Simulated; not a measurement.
# CHSi (doublet): inputs that go wrong at scale of all distances = 1.130

2 inputs are run for CHSi (doublet) as typed; the log has to tell whether the result can be used and what must change.

Program: an electronic-structure code, Gaussian basis. Level of theory: the settings change from run to run. These are calculated values, not measurements.

12 further runs of the same task are left out: 2 for a known fault of the program, 9 that didn't finish, 1 set aside as unsound or not needed.

## (1) What is computed

The geometry derives from a PBE0/def2-TZVP stationary point (not a proven minimum). All distances are scaled together.

3 atoms, charge 0, spin multiplicity 2.

Atoms are counted from 1 here; the program's logs count them from 0.

Bond lengths: Si1–C2 1.901 Å, C2–H3 1.220 Å. Angles: Si1–C2–H3 180.0°.

## (2) Input 1

Input file in.yaml:

```yaml
crystal:
  periodic: [false, false, false]
  atoms:
    - {symbol: Si, position_ang: [0.000000, 0.000000, 1.674029]}
    - {symbol: C, position_ang: [0.000000, 0.000000, -0.227141]}
    - {symbol: H, position_ang: [0.000000, 0.000000, -1.446889]}
basis:
  gaussian: {orbitals: 6-31G}
magnetization: {spin_polarized: false, initial_magnetization: 1}
correlation: {active_space: {window: {electrons: 1, orbitals: 2}, states: [{multiplicity: 2, weights: [1, 0.5, 0.5]}]}}
output: {forces: true}
```

On the command line:

```console
$ dft run in.yaml --threads 1 --pin off --events-out ev --progress --plain --max-ram 2393MiB
```

The log of the run:

```text
Functional definition: HF
  name "HF"
  cite "Fock, Z. Phys. 61, 126 (1930) doi:10.1007/BF01340294"
  parent pbe
  exchange = exact_x
  correlation = 0
499 factors; integrals over basis functions are off by at most 9.0e-8 eV
mean field evaluation 1: about -8901.7225 eV, gradient 1.2e1 eV
mean field evaluation 2: about -8901.7238 eV, gradient 1.2e1 eV
mean field evaluation 4: about -8902.3460 eV, gradient 2.8e0 eV
mean field evaluation 8: about -8902.4532 eV, gradient 2.1e-1 eV
mean field evaluation 16: about -8901.4650 eV, gradient 7.1e0 eV
mean field evaluation 32: about -8899.1868 eV, gradient 1.2e-6 eV
mean field evaluation 64: about -8902.4540 eV, gradient 2.1e-1 eV
mean field -8902.45362026 eV, -327.1591362448 hartree, gradient 2.6e-6 eV, S^2 0.750000; 7 other end points of the search recorded, 0 dependent functions left out
reference -8902.45362026 eV, -327.1591362448 hartree; 11, 10 occupied and 13, 14 virtual orbitals, 499 factors
Error: 3 states are sought, and the space of determinants holds 2 states of this symmetry and spin
```

It took 0.42 s on 1 thread of Arm Neoverse V1, shared host.

What is wrong: The run stopped with an error. It says: «3 states are sought, and the space of determinants holds 2 states of this symmetry and spin». Cure: ask for fewer states or enlarge the space.

## (3) Input 2

Input file in.yaml:

```yaml
crystal:
  periodic: [false, false, false]
  atoms:
    - {symbol: Si, position_ang: [0.000000, 0.000000, 1.674029]}
    - {symbol: C, position_ang: [0.000000, 0.000000, -0.227141]}
    - {symbol: H, position_ang: [0.000000, 0.000000, -1.446889]}
basis:
  gaussian: {orbitals: "6-31G*"}
magnetization: {spin_polarized: false, initial_magnetization: 1}
correlation: {active_space: {ras: {orbitals: [4, 1, 25], electrons: 6, max_holes: 2, max_particles: 2}, fixed_orbitals: true}}
```

The command is unchanged.

The log of the run:

```text
Functional definition: HF
  name "HF"
  cite "Fock, Z. Phys. 61, 126 (1930) doi:10.1007/BF01340294"
  parent pbe
  exchange = exact_x
  correlation = 0
343 factors; integrals over basis functions are off by at most 8.8e-4 eV
mean field evaluation 1: about -8902.2905 eV, gradient 1.3e1 eV
mean field evaluation 2: about -8902.3051 eV, gradient 1.3e1 eV
mean field evaluation 4: about -8903.0434 eV, gradient 3.3e0 eV
mean field evaluation 8: about -8903.1167 eV, gradient 6.6e-1 eV
mean field evaluation 16: about -8903.1450 eV, gradient 4.2e-5 eV
mean field evaluation 32: about -8889.2626 eV, gradient 2.7e1 eV
mean field evaluation 64: about -8903.1449 eV, gradient 1.1e-1 eV
mean field evaluation 96: about -8903.0875 eV, gradient 2.4e0 eV
mean field -8903.14502620 eV, -327.1845449445 hartree, gradient 2.0e-6 eV, S^2 0.750000; 9 other end points of the search recorded, 0 dependent functions left out
reference -8903.14502620 eV, -327.1845449445 hartree; 11, 10 occupied and 25, 26 virtual orbitals, 343 factors
Error: 6 electrons in 30 orbitals form no window around the highest filled level of the reference
```

It took 0.54 s on 1 thread of Arm Neoverse V1, shared host.

What is wrong: The run stopped with an error. The electron count of the restricted space is wrong. Cure: count the correlated electrons again.

## (4) Summary

```csv
input,level,ended,cause,time
1,"CASSCF(1,2)/6-31G",stopped by an error,"3 states are sought, and the space of determinants holds 2 states of this symmetry and spin",0.42 s
2,CISD/6-31G*,stopped by an error,the electron count of the restricted space is wrong,0.54 s
```

2 stopped by an error.
